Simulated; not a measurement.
**Property card for MgS**

MgS:
```
MgS
1.0
    0.00000     2.61486     2.61486
    2.61486     0.00000     2.61486
    2.61486     2.61486     0.00000
Mg S
1 1
Direct
  0.00000   0.00000   0.00000
  0.50000   0.50000   0.50000
```

Space group Fm-3m (No. 225), rock salt; conventional cell a = b = c = 5.2297 Å, α = β = γ = 90.00°.

Method: PBE in a plane-wave PAW code. Structure relaxed to zero pressure with the same functional. Other levels are named where they apply.

**Cell and energy**

```yaml
volume_per_atom: 17.88 Å³
density: 2.62 g/cm³
Formation energy from the elements (no fitted shifts): -1.44 eV/atom
```

**Electronic structure**

```yaml
band_gap: 2.76 eV (indirect)
valence_band_maximum: at Γ
conduction_band_minimum: at X (3 equivalent valleys)
smallest_direct_gap_on_the_standard_path: 3.60 eV
electron_effective_mass: 0.29, 0.29, 0.52 mₑ (principal values)
Hole effective mass, band 1 of 3 at the edge: 0.97 along [100], 9.8 along [110], 2.4 along [111] (mₑ)
Hole effective mass, band 2 of 3 at the edge: 0.97 along [100], 0.97 along [110], 2.4 along [111] (mₑ)
Hole effective mass, band 3 of 3 at the edge: 0.25 along [100], 0.20 along [110], 0.19 along [111] (mₑ)
HSE06 gap on the PBE cell: 3.77 eV
```

**Mechanics**

```yaml
Bulk modulus (Birch–Murnaghan fit): 73.9 GPa
Pressure derivative B′: 4.1
Elastic constants (relaxed ions, GPa): C11 = 139, C12 = 41.6, C44 = 54.0
mechanical_stability: stable (all eigenvalues of C positive)
hill_bulk_and_shear_moduli: 74.0 and 51.7 GPa
Young's modulus: 126 GPa
Poisson's ratio: 0.22
debye_temperature_from_the_elastic_constants: 560 K
```

**Dielectric response**

```yaml
Electronic dielectric constant ε∞ (DFPT): 5.41
Static dielectric constant ε0 (ions relaxed, cell fixed): 16.4
Born charges (a third of the trace): Mg +2.35, S -2.35 e
```

**Phonons**

```yaml
Highest zone-centre frequency (without LO–TO term): 224 cm^-1
zone_centre_stability: no imaginary mode at Γ
dynamical_stability_on_the_path: stable (no imaginary branch)
zero_point_energy: 40.3 meV/atom
Vibrational entropy at 300 K: 26.4 J/(K·mol of atoms)
```

**Charges**

```yaml
bader_charges: Mg +1.67, S -1.67 e
```

Measured values beside these (the calculation is for a static lattice, so differences also hold thermal and zero-point effects unless the basis says static lattice):

| quantity | measured | PBE | basis and source |
|---|---|---|---|
| a (Å) | 5.188 | 5.230 | static lattice; 0 K; corrected for zero-point motion; as given in Tamar Goldzak, Xiao Wang, Hong-Zhou Ye et al., The Journal of Chemical Physics (2022), arXiv:2208.04865 |
| B₀ (GPa) | 81.0 | 73.9 | static lattice; 0 K; corrected for zero-point motion; as given in Tamar Goldzak, Xiao Wang, Hong-Zhou Ye et al., The Journal of Chemical Physics (2022), arXiv:2208.04865 |
| ω_TO (cm⁻¹) | 240 | 224 | temperature not stated; as given in Artem Chmeruk, Maribel Núñez-Valdez, Applied Physics A (2023), arXiv:2212.11645 |
| ΔH_f (eV/atom) | -1.79 | -1.44 | room temperature; 298 K; as given in Yubo Zhang, Daniil A. Kitchaev, Julia Yang et al., npj Computational Materials (2018), doi:10.1038/s41524-018-0065-z |

The cell was relaxed with PBE under the symmetry of its start. The references are the lowest solids computed at this level, not always the standard phases.

Potentials: the later of the program's two PAW sets.
